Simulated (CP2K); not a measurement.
# PBE/aug-cc-pVDZ run of SiH3Cl (chlorosilane)

Aim: the energy change on altering one bond length of SiH3Cl (chlorosilane) at PBE/aug-cc-pVDZ, from 2 runs. 

Program for the calculation: CP2K 2026.2.

2 further runs of the same task are left out: 2 that didn't finish.

**Experimental background.**

From NIST CCCBDB, for the gas: dipole moment 1.31 D.

The runs below are set against these values where they give the same quantity.

## Step 1: The molecule

SiH3Cl: 5 atoms, total charge 0, spin state singlet. As SMILES, `[SiH3]Cl`. The coordinates come from a PBE0-D4/def2-TZVP relaxation.

Bond lengths: Si1–Cl2 2.054 Å, Si1–H3 1.481 Å, Si1–H4 1.481 Å, Si1–H5 1.481 Å. Angles: Cl2–Si1–H3 108.5°, Cl2–Si1–H4 108.5°, Cl2–Si1–H5 108.5°, H3–Si1–H4 110.4°, H3–Si1–H5 110.4°, H4–Si1–H5 110.4°.

## Step 2: A single-point energy at PBE/aug-cc-pVDZ

Input file molecule.xyz:

```xyz
5

Si    -0.112000     0.018600    -0.030900
Cl     1.838300    -0.513500     0.329900
H     -0.950900    -0.488300     1.079100
H     -0.534700    -0.585700    -1.314900
H     -0.190800     1.495400    -0.104700
```

Input file mol.inp:

```
&GLOBAL
 PROJECT mol
 RUN_TYPE ENERGY
 PRINT_LEVEL MEDIUM
&END

&FORCE_EVAL
 METHOD QS
 &DFT
  BASIS_SET_FILE_NAME ./aug_cc_pvdz.basis
  POTENTIAL_FILE_NAME POTENTIAL
  CHARGE 0
  MULTIPLICITY 1
  &QS
   METHOD GAPW
   EPS_DEFAULT 1.0E-10
  &END
  &MGRID
   CUTOFF 280
   REL_CUTOFF 50
   NGRIDS 4
  &END
  &POISSON
   PERIODIC NONE
   POISSON_SOLVER MULTIPOLE
  &END
  &SCF
   SCF_GUESS ATOMIC
   EPS_SCF 1.0E-07
   MAX_SCF 150
   ADDED_MOS 3
   &DIAGONALIZATION
    ALGORITHM STANDARD
   &END
   &MIXING
    METHOD DIRECT_P_MIXING
    ALPHA 0.4
   &END
  &END
  &XC
   &XC_FUNCTIONAL
    &GGA_X_PBE
    &END
    &GGA_C_PBE
    &END
   &END
  &END
  &PRINT
   &MOMENTS
    PERIODIC F
    REFERENCE COM
    MAX_MOMENT 1
   &END
   &MO ON
    ENERGIES T
    OCCUPATION_NUMBERS T
    NDIGITS 6
    &EACH
     QS_SCF 0
    &END
    ADD_LAST NUMERIC
   &END
   &LOWDIN ON
   &END
   &HIRSHFELD OFF
   &END
   &MO_MOLDEN ON
    NDIGITS 8
   &END
  &END
 &END
 &SUBSYS
  &CELL
   ABC [angstrom] 11.4 10.7 11
   PERIODIC NONE
  &END
  &TOPOLOGY
   COORD_FILE_NAME molecule.xyz
   COORD_FILE_FORMAT XYZ
   &CENTER_COORDINATES
   &END
  &END
  &KIND Si
   BASIS_SET aug-cc-pVDZ
   POTENTIAL ALL
   LEBEDEV_GRID 194
   RADIAL_GRID 100
  &END
  &KIND Cl
   BASIS_SET aug-cc-pVDZ
   POTENTIAL ALL
   LEBEDEV_GRID 194
   RADIAL_GRID 100
  &END
  &KIND H
   BASIS_SET aug-cc-pVDZ
   POTENTIAL ALL
   LEBEDEV_GRID 194
   RADIAL_GRID 100
  &END
 &END
&END
```

Started as:

```sh
OMP_NUM_THREADS=1 cp2k.psmp mol.inp > mol.out
```

Log:

```text
CP2K| version string:                                       CP2K version 2026.2
[...]
 GLOBAL| Method name                                                        CP2K
[...]
 GLOBAL| Run type                                                         ENERGY
[...]
 DFT| Spin restricted Kohn-Sham (RKS) calculation                            RKS
 DFT| Multiplicity                                                             1
[...]
 DFT| Charge                                                                   0
[...]
 FUNCTIONAL| GGA_X_PBE:
[...]
 FUNCTIONAL| GGA_C_PBE:
[...]
 QS| Method:                                                                GAPW
[...]
 QS| Density cutoff [a.u.]:                                                140.0
[...]
 QS| Relative density cutoff [a.u.]:                                        25.0
[...]
                             - Atoms:                                          5
[...]
                             - Spherical basis functions:                     81
[...]
 Number of electrons:                                                         34
[...]
     1 P_Mix/Diag. 0.40E+00    1.3     1.03121546      -751.2830337859 -7.51E+02
[...]
    15 DIIS/Diag.  0.12E-07    1.4     3.7687E-09      -751.1830211697  1.14E-13
  *** SCF run converged in    15 steps ***
[...]
  Overlap energy of the core charge distribution:               0.00000011267290
  Self energy of the core charge distribution:               -328.73425551804496
  Core Hamiltonian energy:                                   -426.00517816921052
  Hartree energy:                                              79.65988755108251
  Exchange-correlation energy:                                 -8.84855421906140
[...]
                     Mulliken Population Analysis
 #  Atom  Element  Kind  Atomic population                           Net charge
       1     Si       1         14.499978                             -0.499978
       2     Cl       2         17.322081                             -0.322081
       3     H        3          0.726215                              0.273785
       4     H        3          0.726024                              0.273976
       5     H        3          0.725702                              0.274298
 # Total charge                             34.000000                 -0.000000
[...]
  Dipole moment [Debye]
    X= -0.1256076E+01 Y=  0.3477872E+00 Z= -0.2344543E+00  Total=      1.3242555
 ENERGY| Total FORCE_EVAL ( QS ) energy [hartree]           -751.183021169702101
[...]
```

It took 22 s on 1 thread of Arm Neoverse V1, shared host; peak memory 0.72 GiB.

## Step 3: The distorted shape

Input file mol.inp:

```
&GLOBAL
  PROJECT_NAME mol
  RUN_TYPE ENERGY
  PRINT_LEVEL MEDIUM
&END GLOBAL
&FORCE_EVAL
  METHOD QS
  &DFT
    BASIS_SET_FILE_NAME ./aug_cc_pvdz.basis
    POTENTIAL_FILE_NAME POTENTIAL
    CHARGE 0
    MULTIPLICITY 1
    &QS
      METHOD GAPW
      EPS_DEFAULT 1.0E-10
    &END QS
    &MGRID
      CUTOFF 280
      REL_CUTOFF 50
      NGRIDS 4
    &END MGRID
    &POISSON
      PERIODIC NONE
      POISSON_SOLVER MULTIPOLE
    &END POISSON
    &SCF
      SCF_GUESS ATOMIC
      EPS_SCF 1.0E-06
      MAX_SCF 30
      &OT ON
        MINIMIZER DIIS
        PRECONDITIONER FULL_ALL
      &END OT
      &OUTER_SCF
        EPS_SCF 1.0E-06
        MAX_SCF 10
      &END OUTER_SCF
    &END SCF
    &XC
      &XC_FUNCTIONAL
        &GGA_X_PBE
        &END GGA_X_PBE
        &GGA_C_PBE
        &END GGA_C_PBE
      &END XC_FUNCTIONAL
    &END XC
    &PRINT
      &MOMENTS
        PERIODIC F
        REFERENCE COM
        MAX_MOMENT 1
      &END MOMENTS
      &MO_CUBES
        NLUMO 3
        NHOMO -1
        WRITE_CUBE F
      &END MO_CUBES
      &LOWDIN ON
      &END LOWDIN
      &HIRSHFELD OFF
      &END HIRSHFELD
    &END PRINT
  &END DFT
  &SUBSYS
    &CELL
      ABC [angstrom] 11.4 12.5 11
      PERIODIC NONE
    &END CELL
    &COORD
      Si    -0.017442    -1.753530     0.057658
      Cl     1.932858    -2.285630     0.418458
      H     -0.856342    -2.260430     1.167658
      H     -0.440142    -2.357830    -1.226342
      H     -0.190800     1.495400    -0.104700
    &END COORD
    &TOPOLOGY
      &CENTER_COORDINATES
      &END CENTER_COORDINATES
    &END TOPOLOGY
    &KIND Si
      BASIS_SET aug-cc-pVDZ
      POTENTIAL ALL
      LEBEDEV_GRID 194
      RADIAL_GRID 100
    &END KIND
    &KIND Cl
      BASIS_SET aug-cc-pVDZ
      POTENTIAL ALL
      LEBEDEV_GRID 194
      RADIAL_GRID 100
    &END KIND
    &KIND H
      BASIS_SET aug-cc-pVDZ
      POTENTIAL ALL
      LEBEDEV_GRID 194
      RADIAL_GRID 100
    &END KIND
  &END SUBSYS
&END FORCE_EVAL
```

Started as:

```sh
OMP_NUM_THREADS=1 cp2k.psmp mol.inp > mol.out
```

Log (excerpt; [...] marks lines left out):

```text
CP2K| version string:                                       CP2K version 2026.2
[...]
 GLOBAL| Method name                                                        CP2K
[...]
 GLOBAL| Run type                                                         ENERGY
[...]
 DFT| Spin restricted Kohn-Sham (RKS) calculation                            RKS
 DFT| Multiplicity                                                             1
[...]
 DFT| Charge                                                                   0
[...]
 FUNCTIONAL| GGA_X_PBE:
[...]
 FUNCTIONAL| GGA_C_PBE:
[...]
 QS| Method:                                                                GAPW
[...]
 QS| Density cutoff [a.u.]:                                                140.0
[...]
 QS| Relative density cutoff [a.u.]:                                        25.0
[...]
                             - Atoms:                                          5
[...]
                             - Spherical basis functions:                     81
[...]
 Number of electrons:                                                         34
[...]
     1 OT DIIS     0.15E+00    1.5     0.92167837      -675.4667219100 -6.75E+02
[...]
     8 OT DIIS     0.15E+00    1.5     0.00000080      -751.0357555014 -2.29E-09
  *** SCF run converged in     8 steps ***
[...]
  Overlap energy of the core charge distribution:               0.00000007735344
  Self energy of the core charge distribution:               -328.73425551804496
  Core Hamiltonian energy:                                   -426.24292047223912
  Hartree energy:                                              79.91260816831206
  Exchange-correlation energy:                                 -8.68493639193670
[...]
                     Mulliken Population Analysis
 #  Atom  Element  Kind  Atomic population                           Net charge
       1     Si       1         14.165950                             -0.165950
       2     Cl       2         17.251149                             -0.251149
       3     H        3          0.723051                              0.276949
       4     H        3          0.722854                              0.277146
       5     H        3          1.136997                             -0.136997
[...]
  Dipole moment [Debye]
    X= -0.6648064E+00 Y= -0.2105379E+01 Z= -0.3080906E-01  Total=      2.2080616
[...]
 HOMO - LUMO gap [eV] :    1.296591
 ENERGY| Total FORCE_EVAL ( QS ) energy [hartree]           -751.035755501382710
[...]
```

Run time: 61 s. Hardware: 1 thread of Arm Neoverse V1, shared host; peak memory 0.81 GiB.

## Step 4: What came out

Level: PBE/aug-cc-pVDZ.

| quantity | value |
| --- | --- |
| first shape: total energy | -751.18302 Eh |
| first shape: dipole moment | 1.32 D |
| first shape: HOMO energy | -7.65 eV |
| first shape: LUMO energy | -1.17 eV |
| first shape: HOMO–LUMO gap | 6.48 eV |
| distorted shape: total energy | -751.03576 Eh |
| distorted shape: dipole moment | 2.21 D |
| distorted shape: HOMO energy | -5.95 eV |
| distorted shape: LUMO energy | -4.65 eV |
| distorted shape: HOMO–LUMO gap | 1.30 eV |
| energy change with the Si1–H5 bond stretched from 1.481 to 3.258 Å | 4.007 eV |

**Reading.** One bond (distorted shape) is far stretched, which a spin-restricted single reference describes badly; a broken-symmetry solution may lie lower. With the Si1–H5 bond stretched from 1.481 to 3.258 Å the energy rises by 4.01 eV (387 kJ/mol). The first shape isn't relaxed at this level, so the change isn't measured from a minimum. A restricted reference can't describe the breaking bond well at this length. Experiment gives 1.31 D for the dipole moment (NIST CCCBDB), so the computed value is 0.01 D (1.1 %) too high.
